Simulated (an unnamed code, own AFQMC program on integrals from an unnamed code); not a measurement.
**CH5N2+ (singlet): quantum Monte Carlo beside coupled cluster, def2-TZVP**

Aim: compute CH5N2+ (singlet) with auxiliary-field quantum Monte Carlo on the same integrals as coupled cluster, and set the energies side by side.

Program: unnamed code, Gaussian basis, and an in-house AFQMC program on its integrals; all values are calculated. Level of theory: def2-TZVP, frozen cores. These are calculated values, not measurements.

To be run: CCSD(T) on RHF; PBE (unrestricted); CCSD(T) on RHF; r2SCAN (unrestricted); CCSD(T) on RHF; PBE0 (unrestricted); B3LYP (unrestricted); wB97M-V (unrestricted); B2PLYP (unrestricted); Phaseless AFQMC, CISD trial on RHF; UHF.

## Step 1: The geometry

The geometry is a PBE0/def2-SVP stationary point (not a proven minimum).

8 atoms, charge 1, spin multiplicity 1.

Atoms are counted from 1 here; the program's logs count them from 0.

Bond lengths: N1–C2 1.308 Å, N1–H4 1.017 Å, N1–H5 1.016 Å, C2–N3 1.308 Å, C2–H6 1.096 Å, N3–H7 1.016 Å, N3–H8 1.017 Å. Angles: C2–N1–H4 123.2°, C2–N1–H5 120.0°, H4–N1–H5 116.8°, N1–C2–N3 125.8°, N1–C2–H6 117.1°, N3–C2–H6 117.1°, C2–N3–H7 120.0°, C2–N3–H8 123.2°, H7–N3–H8 116.8°.

## Step 2: CCSD(T) on RHF

Input file in.yaml:

```yaml
crystal:
  periodic: [false, false, false]
  atoms:
    - {symbol: N, position_ang: [-0.530556, 0.792952, -0.688848]}
    - {symbol: C, position_ang: [-0.031653, 0.207614, 0.368754]}
    - {symbol: N, position_ang: [0.556051, -0.960346, 0.391548]}
    - {symbol: H, position_ang: [-0.505613, 0.379455, -1.618136]}
    - {symbol: H, position_ang: [-0.969534, 1.705159, -0.604209]}
    - {symbol: H, position_ang: [-0.113324, 0.743792, 1.321019]}
    - {symbol: H, position_ang: [0.912655, -1.331853, 1.267221]}
    - {symbol: H, position_ang: [0.681964, -1.536763, -0.437348]}
basis:
  gaussian: {orbitals: def2-TZVP}
total_charge: 1
magnetization: {spin_polarized: false}
correlation: {method: ccsd_t, electrons: outside_noble_gas, hamiltonian_folder: ham}
```

Started as:

```
dft run in.yaml --threads 1 --pin off --events-out ev --progress --plain --max-ram 16896MiB --backend cuda --devices 0, --max-vram 18GiB
```

Output:

```text
Functional definition: HF
  name "HF"
  cite "Fock, Z. Phys. 61, 126 (1930) doi:10.1007/BF01340294"
  parent pbe
  exchange = exact_x
  correlation = 0
848 factors; integrals over basis functions are off by at most 1.2e-3 eV
mean field evaluation 1: about -4064.0904 eV, gradient 5.0e1 eV
mean field evaluation 2: about -4064.0929 eV, gradient 5.0e1 eV
mean field evaluation 4: about -4068.9024 eV, gradient 2.9e0 eV
mean field evaluation 8: about -4068.9300 eV, gradient 1.1e-4 eV
mean field evaluation 16: about -4068.9297 eV, gradient 1.8e-1 eV
mean field -4068.92997274 eV, -149.5304184784 hartree, gradient 1.1e-6 eV, S^2 0.000000; 0 other end points of the search recorded, 0 dependent functions left out
3 core orbitals not correlated: weight in the atoms' cores, before any rotation towards them, 1.000 or more for the frozen orbitals, at most 0.000 for the correlated occupied ones
reference -4068.92997274 eV, -149.5304184784 hartree; 9, 9 occupied and 111, 111 virtual orbitals, 848 factors
second order -15.05588611 eV of doubles, -0.00000000 eV of singles
cycle   1  -15.27964641 eV  change   -2.2e-1 eV  update   8.2e-2
cycle   2  -15.63551786 eV  change   -3.6e-1 eV  update   2.4e-2
cycle   3  -15.72217921 eV  change   -8.7e-2 eV  update   1.4e-2
cycle   4  -15.71091206 eV  change    1.1e-2 eV  update   3.8e-3
cycle   5  -15.71161354 eV  change   -7.0e-4 eV  update   1.4e-3
cycle   6  -15.71107008 eV  change    5.4e-4 eV  update   2.8e-4
cycle   7  -15.71091063 eV  change    1.6e-4 eV  update   6.9e-5
cycle   8  -15.71089706 eV  change    1.4e-5 eV  update   2.1e-5
perturbative correction -0.61829222 eV, -0.0227218202 hartree
Total energy: -4085.25916202 eV, -150.1305051161 hartree
```

It took 1.9 s on 1 × NVIDIA H100 80GB HBM3 with 1 thread of AMD EPYC 7R13 (Zen 3), shared host; peak host memory 0.81 GiB.

From the report: correlation -16.3292 eV; T1 0.014; largest double amplitude 0.06.

This run also writes the integrals to the folder ham.

## Step 3: PBE (unrestricted)

Changes to in.yaml since step 2:

```diff
@@ -14,3 +14,4 @@
 total_charge: 1
-magnetization: {spin_polarized: false}
-correlation: {method: ccsd_t, electrons: outside_noble_gas, hamiltonian_folder: ham}
+magnetization: {spin_polarized: true, initial_magnetization: 0}
+hamiltonian: {xc: {name: PBE}}
+output: {orbitals: {seedname: orbitals}}
```

Started as:

```
dft run in.yaml --threads 1 --pin off --events-out ev --progress --plain --max-ram 5632MiB --backend cpu
```

Output:

```text
Functional definition: PBE
  name "PBE"
  cite "Perdew, Burke & Ernzerhof, Phys. Rev. Lett. 77, 3865 (1996) doi:10.1103/PhysRevLett.77.3865"
  parent pbe
  parameter kappa = 0.804
  parameter beta = 0.06672455060314922
  exchange = pbe_x(kappa = kappa, mu = beta*pi^2/3)
  correlation = pbe_c(beta = beta)
710 factors; their error is unknown
mean field evaluation 1: about -4069.8825 eV, gradient 7.1e1 eV
mean field evaluation 2: about -4045.5964 eV, gradient 9.9e1 eV
mean field evaluation 4: about -4088.6813 eV, gradient 6.7e0 eV
mean field evaluation 8: about -4088.8676 eV, gradient 1.5e-2 eV
mean field evaluation 16: about -4088.8462 eV, gradient 4.6e-5 eV
mean field -4088.84622125 eV, -150.2623271115 hartree, gradient 2.3e-5 eV, S^2 0.000000; 0 other end points of the search recorded, 0 dependent functions left out
reference -4088.84624965 eV, -150.2623281550 hartree; 12, 12 occupied and 111, 111 virtual orbitals, 710 factors
Total energy: -4088.84624965 eV, -150.2623281550 hartree
```

Wall time 2.1 s (1 thread of AMD EPYC 7R13 (Zen 3), shared host); peak memory 0.71 GiB.

From the report: ⟨S²⟩ of the determinant 0.000 (pure singlet: 0.00).

## Step 4: CCSD(T) on RHF

Changes to in.yaml since step 3:

```diff
@@ -12,6 +12,5 @@
 basis:
-  gaussian: {orbitals: def2-TZVP}
+  gaussian: {orbitals: def2-TZVPP}
 total_charge: 1
-magnetization: {spin_polarized: true, initial_magnetization: 0}
-hamiltonian: {xc: {name: PBE}}
-output: {orbitals: {seedname: orbitals}}
+magnetization: {spin_polarized: false}
+correlation: {method: ccsd_t, electrons: outside_noble_gas}
```

Started as:

```
dft run in.yaml --threads 1 --pin off --events-out ev --progress --plain --max-ram 16896MiB --backend cuda --devices 0, --max-vram 18GiB
```

Output, cut to the lines that bear on the results:

```text
Functional definition: HF
  name "HF"
  cite "Fock, Z. Phys. 61, 126 (1930) doi:10.1007/BF01340294"
  parent pbe
[...]
959 factors; integrals over basis functions are off by at most 1.1e-3 eV
[...]
mean field -4069.03163005 eV, -149.5341543156 hartree, gradient 1.2e-6 eV, S^2 0.000000; 0 other end points of the search recorded, 0 dependent functions left out
3 core orbitals not correlated: weight in the atoms' cores, before any rotation towards them, 1.000 or more for the frozen orbitals, at most 0.000 for the correlated occupied ones
reference -4069.03163005 eV, -149.5341543156 hartree; 9, 9 occupied and 151, 151 virtual orbitals, 959 factors
second order -15.40527143 eV of doubles, -0.00000000 eV of singles
cycle   1  -15.59181357 eV  change   -1.9e-1 eV  update   8.1e-2
[...]
cycle   8  -16.01985644 eV  change    1.7e-5 eV  update   2.2e-5
perturbative correction -0.63887366 eV, -0.0234781738 hartree
Total energy: -4085.69036015 eV, -150.1463513551 hartree
```

Wall time 1.5 s (1 × NVIDIA H100 80GB HBM3 with 1 thread of AMD EPYC 7R13 (Zen 3), shared host); peak host memory 0.82 GiB.

From the report: correlation -16.6587 eV; T1 0.014; largest double amplitude 0.06.

## Step 5: r2SCAN (unrestricted)

Changes to in.yaml since step 4:

```diff
@@ -12,5 +12,5 @@
 basis:
-  gaussian: {orbitals: def2-TZVPP}
+  gaussian: {orbitals: def2-TZVP}
 total_charge: 1
-magnetization: {spin_polarized: false}
-correlation: {method: ccsd_t, electrons: outside_noble_gas}
+magnetization: {spin_polarized: true, initial_magnetization: 0}
+hamiltonian: {xc: {name: r2SCAN}}
```

Started as:

```
dft run in.yaml --threads 1 --pin off --events-out ev --progress --plain --max-ram 5632MiB --backend cpu
```

Output:

```text
Functional definition: r2SCAN
  name "r2SCAN"
  cite "Furness, Kaplan, Ning, Perdew & Sun, J. Phys. Chem. Lett. 11, 8208 (2020) doi:10.1021/acs.jpclett.0c02405"
  cite "Furness, Kaplan, Ning, Perdew & Sun, J. Phys. Chem. Lett. 11, 9248 (2020) doi:10.1021/acs.jpclett.0c03077"
  parent r2scan
  parameter k0 = 0.174
  parameter k1 = 0.065
  parameter a1 = 4.9479
  exchange = r2scan_x(k0 = k0, k1 = k1, a1 = a1)
  correlation = r2scan_c
710 factors; their error is unknown
mean field evaluation 1: about -4075.6400 eV, gradient 6.5e1 eV
mean field evaluation 2: about -4065.4467 eV, gradient 7.9e1 eV
mean field evaluation 4: about -4091.4042 eV, gradient 4.8e0 eV
mean field evaluation 8: about -4091.5032 eV, gradient 1.6e-2 eV
mean field evaluation 16: about -4091.4817 eV, gradient 6.3e-6 eV
mean field -4091.48173011 eV, -150.3591802757 hartree, gradient 6.8e-6 eV, S^2 0.000000; 0 other end points of the search recorded, 0 dependent functions left out
reference -4091.48173896 eV, -150.3591806009 hartree; 12, 12 occupied and 111, 111 virtual orbitals, 710 factors
Total energy: -4091.48173896 eV, -150.3591806009 hartree
```

Run time: 4 s. Hardware: 1 thread of AMD EPYC 7R13 (Zen 3), shared host; peak memory 0.71 GiB.

From the report: ⟨S²⟩ of the determinant 0.000 (pure singlet: 0.00).

## Step 6: CCSD(T) on RHF

Changes to in.yaml since step 5:

```diff
@@ -12,5 +12,5 @@
 basis:
-  gaussian: {orbitals: def2-TZVP}
+  gaussian: {orbitals: "def2-QZVPP.json"}
 total_charge: 1
-magnetization: {spin_polarized: true, initial_magnetization: 0}
-hamiltonian: {xc: {name: r2SCAN}}
+magnetization: {spin_polarized: false}
+correlation: {method: ccsd_t, electrons: outside_noble_gas}
```

Started as:

```
dft run in.yaml --threads 1 --pin off --events-out ev --progress --plain --max-ram 16896MiB --backend cuda --devices 0, --max-vram 18GiB
```

Output, cut to the lines that bear on the results:

```text
Functional definition: HF
  name "HF"
  cite "Fock, Z. Phys. 61, 126 (1930) doi:10.1007/BF01340294"
  parent pbe
[...]
1923 factors; integrals over basis functions are off by at most 1.0e-3 eV
[...]
mean field -4069.21181830 eV, -149.5407761117 hartree, gradient 1.5e-6 eV, S^2 0.000000; 0 other end points of the search recorded, 0 dependent functions left out
3 core orbitals not correlated: weight in the atoms' cores, before any rotation towards them, 1.000 or more for the frozen orbitals, at most 0.000 for the correlated occupied ones
reference -4069.21181830 eV, -149.5407761117 hartree; 9, 9 occupied and 309, 309 virtual orbitals, 1923 factors
second order -16.47137315 eV of doubles, -0.00000000 eV of singles
cycle   1  -16.46731155 eV  change    4.1e-3 eV  update   8.1e-2
[...]
cycle   9  -16.91086984 eV  change    2.3e-6 eV  update   6.1e-6
perturbative correction -0.70731965 eV, -0.0259935178 hartree
Total energy: -4086.83000779 eV, -150.1882326336 hartree
```

Wall time 4.5 s (1 × NVIDIA H100 80GB HBM3 with 1 thread of AMD EPYC 7R13 (Zen 3), shared host); peak host memory 0.87 GiB.

From the report: correlation -17.6182 eV; T1 0.014; largest double amplitude 0.06.

## Step 7: PBE0 (unrestricted)

Changes to in.yaml since step 6:

```diff
@@ -12,5 +12,6 @@
 basis:
-  gaussian: {orbitals: "def2-QZVPP.json"}
+  gaussian: {orbitals: def2-TZVP}
 total_charge: 1
-magnetization: {spin_polarized: false}
-correlation: {method: ccsd_t, electrons: outside_noble_gas}
+magnetization: {spin_polarized: true, initial_magnetization: 0}
+hamiltonian: {xc: {name: PBE0}}
+output: {orbitals: {seedname: orbitals}}
```

Started as:

```
dft run in.yaml --threads 1 --pin off --events-out ev --progress --plain --max-ram 5632MiB --backend cpu
```

Output:

```text
Functional definition: PBE0
  name "PBE0"
  cite "Adamo & Barone, J. Chem. Phys. 110, 6158 (1999) doi:10.1063/1.478522"
  cite "Perdew, Burke & Ernzerhof, Phys. Rev. Lett. 77, 3865 (1996) doi:10.1103/PhysRevLett.77.3865"
  parent pbe
  parameter a = 0.25
  parameter kappa = 0.804
  parameter beta = 0.06672455060314922
  exchange = (1 - a)*pbe_x(kappa = kappa, mu = beta*pi^2/3) + a*exact_x
  correlation = pbe_c(beta = beta)
710 factors; their error is unknown
mean field evaluation 1: about -4076.2405 eV, gradient 5.9e1 eV
mean field evaluation 2: about -4072.4618 eV, gradient 6.4e1 eV
mean field evaluation 4: about -4089.0575 eV, gradient 2.9e0 eV
mean field evaluation 8: about -4089.0873 eV, gradient 4.7e-2 eV
mean field evaluation 16: about -4089.0911 eV, gradient 4.6e-5 eV
mean field -4089.09109989 eV, -150.2713262354 hartree, gradient 5.8e-6 eV, S^2 0.000000; 0 other end points of the search recorded, 0 dependent functions left out
reference -4089.09112081 eV, -150.2713270044 hartree; 12, 12 occupied and 111, 111 virtual orbitals, 710 factors
Total energy: -4089.09112081 eV, -150.2713270044 hartree
```

It took 2.5 s on 1 thread of AMD EPYC 7R13 (Zen 3), shared host; peak memory 0.71 GiB.

From the report: ⟨S²⟩ of the determinant 0.000 (pure singlet: 0.00).

## Step 8: B3LYP (unrestricted)

Changes to in.yaml since step 7:

```diff
@@ -15,3 +15,2 @@
 magnetization: {spin_polarized: true, initial_magnetization: 0}
-hamiltonian: {xc: {name: PBE0}}
-output: {orbitals: {seedname: orbitals}}
+hamiltonian: {xc: {name: B3LYP}}
```

Same command.

Output, cut to the lines that bear on the results:

```text
Functional definition: B3LYP
  name "B3LYP"
  cite "Stephens, Devlin, Chabalowski & Frisch, J. Phys. Chem. 98, 11623 (1994) doi:10.1021/j100096a001"
  cite "Becke, Phys. Rev. A 38, 3098 (1988) doi:10.1103/PhysRevA.38.3098"
  cite "Lee, Yang & Parr, Phys. Rev. B 37, 785 (1988) doi:10.1103/PhysRevB.37.785"
  cite "Vosko, Wilk & Nusair, Can. J. Phys. 58, 1200 (1980) doi:10.1139/p80-159"
[...]
710 factors; their error is unknown
[...]
mean field -4093.96318873 eV, -150.4503721980 hartree, gradient 1.1e-5 eV, S^2 0.000000; 0 other end points of the search recorded, 0 dependent functions left out
reference -4093.96337664 eV, -150.4503791034 hartree; 12, 12 occupied and 111, 111 virtual orbitals, 710 factors
Total energy: -4093.96337664 eV, -150.4503791034 hartree
```

Wall time 2.3 s (1 thread of AMD EPYC 7R13 (Zen 3), shared host); peak memory 1 GiB.

From the report: ⟨S²⟩ of the determinant 0.000 (pure singlet: 0.00).

## Step 9: wB97M-V (unrestricted)

Changes to in.yaml since step 8:

```diff
@@ -15,2 +15,3 @@
 magnetization: {spin_polarized: true, initial_magnetization: 0}
-hamiltonian: {xc: {name: B3LYP}}
+hamiltonian: {xc: {name: wB97M-V}}
+output: {orbitals: {seedname: orbitals}}
```

Same command.

Output, cut to the lines that bear on the results:

```text
Functional definition: wB97M-V
  name "wB97M-V"
  cite "Mardirossian & Head-Gordon, J. Chem. Phys. 144, 214110 (2016) doi:10.1063/1.4952647"
  cite "Becke, J. Chem. Phys. 107, 8554 (1997) doi:10.1063/1.475007"
  cite "Vydrov & Van Voorhis, J. Chem. Phys. 133, 244103 (2010) doi:10.1063/1.3521275"
  # Of w^i u^j: cxij and so on, Table III.
[...]
  gx(w, u) = 1 - cx + cx01*u + cx10*w
  gss(w, u) = css00 + css04*u^4 + css10*w + css20*w^2 + css43*w^4*u^3
  gos(w, u) = cos00 + cos10*w + (cos20 + cos21*u)*w^2 + (cos60 + cos61*u)*w^6
[...]
      + integral(e_c_pw_mod_opposite_spin*gos(b97_w_opposite, b97_u_opposite)) + vv10(b, c)
710 factors; their error is unknown
204 factors; integrals over basis functions are off by at most 1.3e-5 eV
[...]
mean field -4092.00018271 eV, -150.3782330572 hartree, gradient 3.5e-5 eV, S^2 0.000000; 0 other end points of the search recorded, 0 dependent functions left out
reference -4092.00021636 eV, -150.3782342939 hartree; 12, 12 occupied and 111, 111 virtual orbitals, 710 factors
Total energy: -4092.00021636 eV, -150.3782342939 hartree
```

It took 7 s on 1 thread of AMD EPYC 7R13 (Zen 3), shared host; peak memory 1.6 GiB.

From the report: ⟨S²⟩ of the determinant 0.000 (pure singlet: 0.00).

## Step 10: B2PLYP (unrestricted)

Changes to in.yaml since step 9:

```diff
@@ -15,3 +15,3 @@
 magnetization: {spin_polarized: true, initial_magnetization: 0}
-hamiltonian: {xc: {name: wB97M-V}}
-output: {orbitals: {seedname: orbitals}}
+hamiltonian: {xc: {name: B2PLYP}}
+correlation: {electrons: outside_noble_gas}
```

Launched as before.

Output, cut to the lines that bear on the results:

```text
Functional definition: B2PLYP
  name "B2PLYP"
  cite "Grimme, J. Chem. Phys. 124, 034108 (2006) doi:10.1063/1.2148954"
  cite "Becke, Phys. Rev. A 38, 3098 (1988) doi:10.1103/PhysRevA.38.3098"
  cite "Lee, Yang & Parr, Phys. Rev. B 37, 785 (1988) doi:10.1103/PhysRevB.37.785"
[...]
848 factors; integrals over basis functions are off by at most 1.2e-3 eV
[...]
mean field -4085.42425267 eV, -150.1365720854 hartree, gradient 1.2e-6 eV, S^2 0.000000; 0 other end points of the search recorded, 0 dependent functions left out
3 core orbitals not correlated: weight in the atoms' cores, before any rotation towards them, 1.000 or more for the frozen orbitals, at most 0.000 for the correlated occupied ones
reference -4085.42437085 eV, -150.1365764288 hartree; 9, 9 occupied and 111, 111 virtual orbitals, 848 factors
second order -18.24588857 eV of doubles, -0.00000000 eV of singles
Total energy: -4090.35076077 eV, -150.3176179189 hartree
```

Wall time 3.3 s (1 thread of AMD EPYC 7R13 (Zen 3), shared host); peak memory 1.6 GiB.

From the report: ⟨S²⟩ of the determinant 0.000 (pure singlet: 0.00).

## Step 11: Phaseless AFQMC, CISD trial on RHF

It reads the integrals that the CCSD(T) run on this determinant wrote.

Started as:

```
afqmc ham --method phaseless --trial cisd --walkers 2000 --populations 20 --least-time 60 --time-step 0.005 --steps-per-block 50 --equilibration-blocks 28 --max-blocks 4000 --target-error 0.00026 --factor-cut 1e-05 --seed 4604 --release-times 0.24,0.51,0.99,1.5 --release-step 0.03 --release-every 4 --taylor-order 6
```

Output:

```text
orbitals 120  electrons 9 9  factors 848 of 848
reference energy -149.53041848 Eh
CCSD correlation -0.57736447 Eh in 10 cycles, weight of the determinant in the CISD state 0.8449
energy of the start -150.107779 Eh
 block  time / (1/Eh)  mean weight  energy / Eh
     1     0.250  1.0005  -150.098717
     2     0.500  0.9989  -150.110690
     3     0.750  0.9997  -150.118295
     4     1.000  0.9996  -150.122549
     5     1.250  0.9995  -150.127359
     6     1.500  1.0006  -150.127938
     7     1.750  0.9995  -150.128993
     8     2.000  1.0001  -150.131020
     9     2.250  0.9991  -150.129243
    10     2.500  1.0002  -150.128928
    13     3.250  1.0003  -150.131902
    16     4.000  0.9994  -150.130186
    19     4.750  0.9998  -150.132853
    22     5.500  0.9989  -150.130128
    25     6.250  0.9996  -150.132872
    28     7.000  1.0003  -150.128053
    31     7.750  0.9997  -150.130749
    34     8.500  0.9996  -150.132773
    37     9.250  1.0002  -150.128927
    40    10.000  0.9997  -150.132187
    43    10.750  1.0003  -150.130150
    46    11.500  0.9993  -150.129940
    49    12.250  0.9995  -150.129595
    52    13.000  1.0006  -150.131010
    55    13.750  1.0002  -150.133008
    58    14.500  0.9999  -150.132101
    61    15.250  1.0003  -150.131041
    64    16.000  0.9998  -150.133592
    67    16.750  1.0004  -150.131938
    70    17.500  1.0005  -150.131861
    73    18.250  0.9987  -150.133390
    76    19.000  1.0004  -150.132137
    79    19.750  1.0000  -150.133196
    82    20.500  0.9999  -150.132570
    85    21.250  1.0002  -150.131510
    88    22.000  0.9996  -150.132901
    91    22.750  1.0001  -150.130415
    94    23.500  0.9998  -150.130463
    97    24.250  0.9998  -150.130325
   100    25.000  0.9996  -150.132007
   103    25.750  1.0003  -150.129756
   106    26.500  0.9998  -150.132770
   109    27.250  0.9987  -150.132470
   112    28.000  1.0002  -150.129845
   115    28.750  0.9998  -150.129652
   118    29.500  1.0014  -150.129866
   121    30.250  0.9998  -150.128980
   124    31.000  0.9999  -150.131488
   127    31.750  0.9994  -150.133555
   130    32.500  0.9995  -150.131226
   133    33.250  0.9999  -150.129234
   136    34.000  0.9994  -150.128917
   139    34.750  1.0006  -150.132637
   142    35.500  0.9998  -150.132983
   145    36.250  1.0002  -150.133465
   148    37.000  1.0001  -150.134206
error from the spread of 20 populations
released: time / (1/Eh)  energy / Eh  error  mean overlap
  0.24  -150.131505  0.000258  0.9985
  0.51  -150.132391  0.000269  0.9833
  0.99  -150.132535  0.000378  0.9742
  1.50  -150.132450  0.000475  0.9608
energy -150.131473 +/- 0.000247 Eh
```

Energy -4085.2855 ± 0.0067 eV. Caveats: constraint bias not in the error.

## Step 12: UHF

Changes to in.yaml since step 10:

```diff
@@ -15,3 +15,3 @@
 magnetization: {spin_polarized: true, initial_magnetization: 0}
-hamiltonian: {xc: {name: B2PLYP}}
-correlation: {electrons: outside_noble_gas}
+hamiltonian: {xc: hf}
+output: {orbitals: {seedname: orbitals}}
```

Started as:

```
dft run in.yaml --threads 1 --pin off --events-out ev --progress --plain --max-ram 16896MiB --backend cuda --devices 0, --max-vram 18GiB
```

Output:

```text
Functional definition: HF
  name "HF"
  cite "Fock, Z. Phys. 61, 126 (1930) doi:10.1007/BF01340294"
  parent pbe
  exchange = exact_x
  correlation = 0
817 factors; their error is unknown
mean field evaluation 1: about -4064.0093 eV, gradient 3.5e1 eV
mean field evaluation 2: about -4067.8722 eV, gradient 1.6e1 eV
mean field evaluation 4: about -4068.8490 eV, gradient 5.0e-1 eV
mean field evaluation 8: about -4068.9294 eV, gradient 4.7e-1 eV
mean field -4068.92993667 eV, -149.5304171530 hartree, gradient 1.4e-5 eV, S^2 0.000000; 0 other end points of the search recorded, 0 dependent functions left out
reference -4068.92993667 eV, -149.5304171530 hartree; 12, 12 occupied and 111, 111 virtual orbitals, 817 factors
Total energy: -4068.92993667 eV, -149.5304171530 hartree
```

Run time: 1.6 s. Hardware: 1 × NVIDIA H100 80GB HBM3 with 1 thread of AMD EPYC 7R13 (Zen 3), shared host; peak host memory 1.6 GiB.

From the report: ⟨S²⟩ of the determinant 0.000 (pure singlet: 0.00).

## Step 13: AFQMC on the ladder

On the RHF determinant, counted from CCSD(T) (a yardstick, not exact):

```tsv
level	energy (eV)	from CCSD(T) (kcal/mol)	statistical error (kcal/mol)
HF	-4068.9300	+376.56	
MP2	-4083.9859	+29.36	
CCSD	-4084.6409	+14.26	
CCSD(T)	-4085.2592	0.00	
Phaseless AFQMC, CISD trial, step 0.005, 2000 walkers	-4085.2855	-0.61	0.15
```

The functionals' totals stand on their own zeros and serve differences with other points: PBE -4088.846 eV; r2SCAN -4091.482 eV; PBE0 -4089.091 eV; B3LYP -4093.963 eV; wB97M-V -4092.000 eV; B2PLYP -4090.351 eV.

## Step 14: Summary of results

```
                                       quantity                  value
Phaseless AFQMC, CISD trial on RHF from CCSD(T)  -0.61 ± 0.15 kcal/mol
```

On RHF the phaseless walk with the CISD trial lies -0.61 kcal/mol from CCSD(T), 4 times its error bar. Error bars are statistical and leave out the constraint, the time step and what remains of the start.
